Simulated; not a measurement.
# The cluster Be2Br2+ (doublet): a spread of methods and bases

How do the results and run time of the cluster Be2Br2+ (doublet) respond when the settings are drawn wide?

Program: an electronic-structure code, Gaussian basis. Level of theory: the settings change from run to run. These are calculated values, not measurements.

**1. The relaxed structure**

The structure was relaxed beforehand with PBE-D4 in a triple-zeta def2 set.

4 atoms, charge 1, spin multiplicity 2.

Atoms are counted from 1 here; the program's logs count them from 0.

Bond lengths: Be1–Br3 1.908 Å, Be1–Br4 2.089 Å, Be2–Br4 2.178 Å. Angles: Br3–Be1–Br4 174.3°, Be1–Br4–Be2 99.0°.

**2. HF/def2-TZVP**

This run has multiplicity 4, the search for lower states set to off.

in.yaml

```yaml
crystal:
  periodic: [false, false, false]
  atoms:
    - {symbol: Be, position_ang: [-0.211415, -0.726392, -0.446486]}
    - {symbol: Be, position_ang: [0.576138, 1.950061, 1.212789]}
    - {symbol: Br, position_ang: [-1.182559, -1.011284, -2.063815]}
    - {symbol: Br, position_ang: [0.817835, -0.212385, 1.297502]}
basis:
  gaussian: {orbitals: def2-TZVP}
total_charge: 1
magnetization: {spin_polarized: true, initial_magnetization: 3}
hamiltonian: {xc: {name: HF}}
scf: {lower_state_search: off}
```

Command:

```bash
> dft run in.yaml --threads 4 --pin off --events-out ev --progress --plain --max-ram 3916MiB
```

Standard output:

```text
Functional definition: HF
  name "HF"
  cite "Fock, Z. Phys. 61, 126 (1930) doi:10.1007/BF01340294"
  parent pbe
  exchange = exact_x
  correlation = 0
these checks for a lower state are left out or cut short: stability, starts, cluster_reference, orbital_swaps, neighbouring_geometries, increment
958 factors; integrals over basis functions are off by at most 9.1e-4 eV
mean field evaluation 1: about -140781.5763 eV, gradient 1.3e1 eV
mean field evaluation 2: about -140781.5842 eV, gradient 1.3e1 eV
mean field evaluation 4: about -140783.7705 eV, gradient 3.0e0 eV
mean field evaluation 8: about -140784.1965 eV, gradient 1.1e0 eV
mean field evaluation 16: about -140785.0048 eV, gradient 9.3e-1 eV
mean field -140785.10029998 eV, -5173.7570084559 hartree, gradient 3.6e-6 eV, S^2 3.772436; 0 other end points of the search recorded, 0 dependent functions left out
reference -140785.10029998 eV, -5173.7570084559 hartree; 40, 37 occupied and 94, 97 virtual orbitals, 958 factors
Total energy: -140785.10029998 eV, -5173.7570084559 hartree
Checks for a lower state left out: stability, starts, cluster_reference, orbital_swaps, neighbouring_geometries, increment
```

It took 9 s on 4 threads of Intel Xeon at 2.50GHz, shared host.

⟨S²⟩ 3.772.

**3. PBEsol/STO-3G**

Options: multiplicity 4, D3(BJ) with three-body dispersion.

in.yaml: that of step 2 with these lines changed.

```diff
@@ -8,6 +8,6 @@
 basis:
-  gaussian: {orbitals: def2-TZVP}
+  gaussian: {orbitals: STO-3G}
 total_charge: 1
 magnetization: {spin_polarized: true, initial_magnetization: 3}
-hamiltonian: {xc: {name: HF}}
-scf: {lower_state_search: off}
+hamiltonian: {xc: {name: PBEsol}, dispersion: d3bjatm}
+output: {forces: true}
```

The command is unchanged.

Standard output, cut to the lines that bear on the results:

```text
Functional definition: PBEsol
  name "PBEsol"
  cite "Perdew et al., Phys. Rev. Lett. 100, 136406 (2008) doi:10.1103/PhysRevLett.100.136406"
  cite "Perdew, Burke & Ernzerhof, Phys. Rev. Lett. 77, 3865 (1996) doi:10.1103/PhysRevLett.77.3865"
  parent pbesol
[...]
471 factors; integrals over basis functions are off by at most 5.9e-4 eV
[...]
mean field -139221.10341610 eV, -5116.2811830884 hartree, gradient 2.4e-6 eV, S^2 3.752482; 16 other end points of the search recorded, 0 dependent functions left out
[...]
reference -139221.10344588 eV, -5116.2811841827 hartree; 40, 37 occupied and 6, 9 virtual orbitals, 471 factors
Total energy: -139221.17075433 eV, -5116.2836577229 hartree
Atom 0 at    -0.211415    -0.726392    -0.446486 Å, force     1.520854     0.983661     2.722796 eV/Å
Atom 1 at     0.576138     1.950061     1.212789 Å, force    -0.264047    -0.416159    -0.482687 eV/Å
Atom 2 at    -1.182559    -1.011284    -2.063815 Å, force    -1.023908    -0.188529    -1.748391 eV/Å
Atom 3 at     0.817835    -0.212385     1.297502 Å, force    -0.232899    -0.378974    -0.491717 eV/Å
Dipole moment:     0.013673     0.212331     0.043835 e Å
```

Run time: 11 s. Hardware: 4 threads of Intel Xeon at 2.50GHz, shared host.

Largest force 3.270 eV/Å, ⟨S²⟩ 3.752.

**4. wB97X/def2-mTZVPP**

Options: restricted open-shell orbitals, atoms shaken by 0.15 Å.

in.yaml

```yaml
crystal:
  periodic: [false, false, false]
  atoms:
    - {symbol: Be, position_ang: [-0.057706, -0.760366, -0.504041]}
    - {symbol: Be, position_ang: [0.335297, 1.937231, 1.094550]}
    - {symbol: Br, position_ang: [-1.053946, -1.010137, -2.165260]}
    - {symbol: Br, position_ang: [0.914417, -0.073296, 1.358004]}
basis:
  gaussian: {orbitals: def2-mTZVPP}
total_charge: 1
magnetization: {spin_polarized: false, initial_magnetization: 1}
hamiltonian: {xc: {name: wB97X}}
scf: {omitted_lower_state_checks: [starts]}
output: {forces: true}
```

Launched as before.

Standard output, cut to the lines that bear on the results:

```text
Functional definition: wB97X
  name "wB97X"
  cite "Chai & Head-Gordon, J. Chem. Phys. 128, 084106 (2008) doi:10.1063/1.2834918"
  cite "Becke, J. Chem. Phys. 107, 8554 (1997) doi:10.1063/1.475007"
[...]
  # The coefficients of nought are those of the uniform gas.
[...]
      + exact_x_lr(omega)
[...]
      + integral(e_c_pw_opposite_spin*poly(b97_u_opposite, 1, cos1, cos2, cos3, cos4))
[...]
930 factors; integrals over basis functions are off by at most 2.3e-4 eV
269 factors; integrals over basis functions are off by at most 3.0e-5 eV
[...]
mean field -140890.22829926 eV, -5177.6203911712 hartree, gradient 5.1e-5 eV, S^2 0.750000; 0 other end points of the search recorded, 0 dependent functions left out
[...]
reference -140890.22827605 eV, -5177.6203903182 hartree; 39, 38 occupied and 55, 56 virtual orbitals, 930 factors
Total energy: -140890.22827605 eV, -5177.6203903182 hartree
Atom 0 at    -0.057706    -0.760366    -0.504041 Å, force    -0.013899     0.139627     0.093238 eV/Å
Atom 1 at     0.335297     1.937231     1.094550 Å, force    -0.128074     0.598464    -0.002453 eV/Å
Atom 2 at    -1.053946    -1.010137    -2.165260 Å, force     0.417485     0.079636     0.671661 eV/Å
Atom 3 at     0.914417    -0.073296     1.358004 Å, force    -0.275512    -0.817726    -0.762446 eV/Å
Dipole moment:     0.436146     0.730711     0.932575 e Å
Checks for a lower state left out: starts
```

Wall time 12 s (4 threads of Intel Xeon at 2.50GHz, shared host).

Largest force 1.151 eV/Å.

**5. BCCD(T)/STO-3G**

Options: charge 0, multiplicity 1, unrestricted orbitals, finite nuclei.

in.yaml

```yaml
crystal:
  periodic: [false, false, false]
  atoms:
    - {symbol: Be, position_ang: [-0.211415, -0.726392, -0.446486]}
    - {symbol: Be, position_ang: [0.576138, 1.950061, 1.212789]}
    - {symbol: Br, position_ang: [-1.182559, -1.011284, -2.063815]}
    - {symbol: Br, position_ang: [0.817835, -0.212385, 1.297502]}
basis:
  gaussian: {orbitals: STO-3G, nuclear_model: gaussian}
magnetization: {spin_polarized: true, initial_magnetization: 0}
hamiltonian: {xc: {name: HF}}
correlation: {method: bccd_t}
scf: {omitted_lower_state_checks: [starts]}
```

Launched as before.

Standard output, cut to the lines that bear on the results:

```text
Functional definition: HF
  name "HF"
  cite "Fock, Z. Phys. 61, 126 (1930) doi:10.1007/BF01340294"
  parent pbe
[...]
471 factors; integrals over basis functions are off by at most 5.9e-4 eV
[...]
a density is far from that of the atoms, so the factors are made again for it
495 factors; integrals over basis functions are off by at most 2.8e-5 eV
[...]
mean field -139275.06958426 eV, -5118.2644031886 hartree, gradient 2.6e-6 eV, S^2 0.627845; 6 other end points of the search recorded, 0 dependent functions left out
determinant -139275.06958426 eV, -5118.2644031886 hartree, with singles and doubles -139277.15600291 eV, -5118.3410776598 hartree
determinant -139273.18759805 eV, -5118.1952414712 hartree, with singles and doubles -139275.08096362 eV, -5118.2648213725 hartree
determinant -139272.59488286 eV, -5118.1734595897 hartree, with singles and doubles -139273.91201329 eV, -5118.2218632402 hartree
determinant -139272.34267803 eV, -5118.1641912330 hartree, with singles and doubles -139275.57577965 eV, -5118.2830055261 hartree
18 core orbitals not correlated: weight in the atoms' cores, before any rotation towards them, 1.000 or more for the frozen orbitals, at most 0.000 for the correlated occupied ones
reference -139275.06958426 eV, -5118.2644031886 hartree; 21, 21 occupied and 7, 7 virtual orbitals, 495 factors
second order -1.36401530 eV of doubles, -0.00000000 eV of singles
cycle   1  -2.20883457 eV  change   -1.2e-1 eV  update   3.9e-2
[...]
cycle  12  -2.23168124 eV  change    4.6e-5 eV  update   4.8e-5
perturbative correction -0.12689773 eV, -0.0046634057 hartree
Total energy: -139277.42816323 eV, -5118.3510793672 hartree
Checks for a lower state left out: starts
```

Run time: 21 s. Hardware: 4 threads of Intel Xeon at 2.50GHz, shared host.

⟨S²⟩ 0.628. The spin excess of 0.63 shows a contaminated determinant.

**6. The runs in one table**

```tsv
level	charge	multiplicity	geometry	functions	energy (eV)	time
HF/def2-TZVP	1	4	relaxed	134	-140785.100	9 s
PBEsol/STO-3G	1	4	relaxed	46	-139221.171	11 s
wB97X/def2-mTZVPP	1	2	shaken	94	-140890.228	12 s
BCCD(T)/STO-3G	0	1	relaxed	46	-139277.428	21 s
```

**7. Outcome**

| quantity | value |
| --- | --- |
| runs | 4 |
| quickest | HF/def2-TZVP, 9 s |
| slowest | BCCD(T)/STO-3G, 21 s |

The runs differ in state or geometry as well as level, so their energies can't be set against each other. BCCD(T)/STO-3G took 2 times as long as HF/def2-TZVP. The jobs differ in tasks and options as well as level.
